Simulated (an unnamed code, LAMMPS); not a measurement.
## Tetragonal perovskite BaTiO3, electronic dielectric constant ε∞

Reference value: 5.15 (measured, room temperature, copied from a table, unchecked, long-wavelength limit of the electronic terms of a dispersion formula fitted to measured refractive indices over 0.4-0.7 um; lattice terms left out, mean of the two values across and the one along c; as tabulated in Wemple et al. (1968), doi:10.1016/0022-3697(68)90164-9).

| level (code) | value | cell (Å³/atom) | difference (%) |
|---|---|---|---|
| ionic model vielma2013 (shell model, LAMMPS) | 3.02 | 12.84 | -41 |
| LDA (unnamed code) | 6.37 ± 0.02 | 12.26 | +24 |
| PBE (unnamed code) | 5.81 ± 0.02 | 13.35 | +12.8 |
| PBEsol (unnamed code) | 6.20 ± 0.02 | 12.66 | +20 |
| r²SCAN (unnamed code) | 5.45 ± 0.02 | 12.98 | +5.8 |

Leaving aside ionic model vielma2013, which can be fitted to such values or carry a doubt: The best agreement in this table is that of r²SCAN (+5.8 %). LDA (+24 %) misses by most. Of these only r²SCAN lands within 10 %. All 4 levels lie above the reference.

The reference has no zero-point or thermal correction, while the calculations are for a static lattice, so the differences are not the levels' errors alone. For crystals that are not cubic the mean over three axes is given.  A ± on a computed value is a rough bar: the spread of its extrapolation, a floor set from checks against published values, or a statistical error. Each level is taken at its own relaxed cell, with the tetragonal symmetry kept. At all four density-functional levels this static structure is a saddle, not a minimum: it has imaginary phonons at Γ. Cutoffs differ between the levels. The unnamed code's density-functional and Hartree–Fock values are scalar-relativistic unless marked +SOC, with PAW data made under PBE.

Empirical potentials (ionic model vielma2013) are fitted to chosen data, which need not cover the solid at hand: agreement can be built in, and what lay outside the fit can be far off.

Differences are worked out from the printed values.

The unnamed code is a quantum-chemistry and plane-wave program.
